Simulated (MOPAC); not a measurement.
A run for MOPAC: PM7 on CH2O (SMILES C=O), a point of a bond scan (R = 0.886 Å).

```
PM7 1SCF PRECISE CHARGE=0 THREADS=1
CH2O

C     -0.51670579 1     0.09829943 1     0.00047919 1
O      0.66103162 1    -0.12575634 1    -0.00061304 1
H     -1.11890473 1    -0.55161276 1     0.00067705 1
H     -0.91856377 1     1.13034498 1     0.00130264 1
```

It printed:

```
*******************************************************************************
 **                                                                           **
 **                              MOPAC v23.2.5                                **
 **                                                                           **
 *******************************************************************************
 ** MOPAC's Digital Object Identifier: https://doi.org/10.5281/zenodo.6511958 **
 **                                                                           **
 ** Please cite the open-source release paper for use of this MOPAC version:  **
 ** J. E. Moussa and J. J. P. Stewart (2026)                                  **
 ** MOPAC: An open-source semiempirical molecular orbital program             **
 ** J. Open Source Softw., 11(119), 8025, https://doi.org/10.21105/joss.08025 **
 *******************************************************************************

                              PM7 CALCULATION RESULTS

 *******************************************************************************
 *  PM7        - The PM7 Hamiltonian to be used
 *
 *
 *
 *                 CHARGE ON SYSTEM = 0
 *
 *
 *
 *  PRECISE    - TIGHTER CRITERIA TO BE USED
 *  1SCF       - DO 1 SCF AND THEN STOP
 *  THREADS=1  - MULTI-THREADING NOT USED
 *  T=         - A TIME OF 172800.0 SECONDS REQUESTED
 *  DUMP=N     - RESTART FILE WRITTEN EVERY 7200.0 SECONDS REQUESTED
 *******************************************************************************
PM7 1SCF PRECISE CHARGE=0 THREADS=1
 CH2O

   ATOM   CHEMICAL          X               Y               Z
  NUMBER   SYMBOL      (ANGSTROMS)     (ANGSTROMS)     (ANGSTROMS)

     1       C         -0.51670579  *   0.09829943  *   0.00047919  *
     2       O          0.66103162  *  -0.12575634  *  -0.00061304  *
     3       H         -1.11890473  *  -0.55161276  *   0.00067705  *
     4       H         -0.91856377  *   1.13034498  *   0.00130264  *



          CARTESIAN COORDINATES

    NO.       ATOM           X           Y           Z

     1         C         -0.5167      0.0983      0.0005
     2         O          0.6610     -0.1258     -0.0006
     3         H         -1.1189     -0.5516      0.0007
     4         H         -0.9186      1.1303      0.0013

 General Reference for PM7:
 "Optimization of Parameters for Semiempirical Methods VI: More Modifications to the
 NDDO Approximations and Re-optimization of Parameters", J. J. P. Stewart, J. Mol. Mod., 1:32, 19 (2013)
 https://link.springer.com/article/10.1007/s00894-012-1667-x

           Empirical Formula: C H2 O  =     4 atoms



      MOLECULAR POINT GROUP   :   C2v


      RHF CALCULATION, NO. OF DOUBLY OCCUPIED LEVELS = 6


 -------------------------------------------------------------------------------
 PM7 1SCF PRECISE CHARGE=0 THREADS=1
 CH2O



     1SCF WAS SPECIFIED, SO BFGS WAS NOT USED
     SCF FIELD WAS ACHIEVED


                              PM7 CALCULATION
                                                       MOPAC v23.2.5 Linux




          FINAL HEAT OF FORMATION =        -11.54957 KCAL/MOL =     -48.32339 KJ/MOL


          COSMO AREA              =         60.66 SQUARE ANGSTROMS
          COSMO VOLUME            =         42.49 CUBIC ANGSTROMS

          IONIZATION POTENTIAL    =         10.456854 EV
          HOMO LUMO ENERGIES (EV) =        -10.457  0.310
          NO. OF FILLED LEVELS    =          6
          MOLECULAR WEIGHT        =         30.0262         POINT GROUP:  C2v

          MOLECULAR DIMENSIONS (Angstroms)

            Atom       Atom       Distance
            H     4    O     2     2.01815
            H     3    H     4     1.44116
            O     2    C     1     0.00000


          SCF CALCULATIONS        =          1





   ATOM   CHEMICAL          X               Y               Z
  NUMBER   SYMBOL      (ANGSTROMS)     (ANGSTROMS)     (ANGSTROMS)

     1       C         -0.51670579  *   0.09829943  *   0.00047919  *
     2       O          0.66103162  *  -0.12575634  *  -0.00061304  *
     3       H         -1.11890473  *  -0.55161276  *   0.00067705  *
     4       H         -0.91856377  *   1.13034498  *   0.00130264  *

                             CARTESIAN COORDINATES

   1    C       -0.516705790     0.098299430     0.000479190
   2    O        0.661031620    -0.125756340    -0.000613040
   3    H       -1.118904730    -0.551612760     0.000677050
   4    H       -0.918563770     1.130344980     0.001302640


           Empirical Formula: C H2 O  =     4 atoms



      MOLECULAR POINT GROUP   :   C2v


                  EIGENVALUES
 -31.73331 -24.28735 -17.16194 -15.11026 -14.32482 -10.45685   0.31045   4.53331
   4.76108   5.98711


              NET ATOMIC CHARGES AND DIPOLE CONTRIBUTIONS

  ATOM NO.   TYPE          CHARGE      No. of ELECS.   s-Pop       p-Pop
    1          C           0.226399        3.7736     1.10564     2.66796
    2          O          -0.394524        6.3945     1.87536     4.51916
    3          H           0.072996        0.9270     0.92700
    4          H           0.095129        0.9049     0.90487
 DIPOLE           X         Y         Z       TOTAL
 POINT-CHG.    -2.627     0.668     0.003     2.710
 HYBRID         0.119    -0.114    -0.000     0.165
 SUM           -2.508     0.554     0.002     2.568


          ATOMIC ORBITAL ELECTRON POPULATIONS

     Atom    s        px        py        pz
    1  C   1.10564   0.89520   1.07378   0.69898
    2  O   1.87536   1.29523   1.92291   1.30102
    3  H   0.92700
    4  H   0.90487

 **********************
 *                    *
 * JOB ENDED NORMALLY *
 *                    *
 **********************




 == MOPAC DONE ==
```

The run finished.

Cost: around 0.020 core-seconds (rough).
